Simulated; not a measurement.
According to PBEsol in a plane-wave PAW code, NbO2 in the tetragonal phase (I4_1/a; Pearson symbol tI96) relaxes to a = 13.631 Å, c = 5.993 Å. Against the elements it lies at -2.57 eV/atom, with no fitted shifts.

It is gapped at this level: 0.40 eV (indirect). The electron mass is 1.6, 4.8, 5.3 mₑ (principal values). The hole mass is 0.94, 4.6, 4.6 mₑ (principal values).

The bulk modulus is 2180 kbar. The relaxed-ion elastic constants in GPa are C11 = 370, C12 = 112, C13 = 181, C33 = 395, C44 = 84.8, C66 = 51.4, C16 = -0.5. The elastic constants imply a Debye temperature near 556 K.

Measured, for comparison: gap (eV) 0.88 [resistance against temperature, as cited; temperature not stated; as given in Samuel Berman, Ainur Zhussupbekova, Jos E. Boschker et al., Physical review. B. (2023), arXiv:2311.16469] against 0.40 (no spin–orbit coupling). The calculation is for a static lattice.

The workflow started from a Materials Project entry (that database holds measured and hypothetical structures alike); the Crystallography Open Database files this formula in space group No. 88, but the cells were not matched. Its standing as an ambient phase is unchecked. The PBEsol relaxation kept the symmetry of its start; whether a distortion lowers the energy is not shown. The run is not spin-polarised. The references are the lowest solids computed at this level, not always the standard phases (solids in place of the gases). Scalar-relativistic: spin–orbit coupling is off unless named, which matters more the heavier the elements.

Potentials: the earlier of the program's two PAW sets. The files were generated under PBE; for other functionals the program regenerates the frozen cores, and for LDA and PBEsol the local potential too.
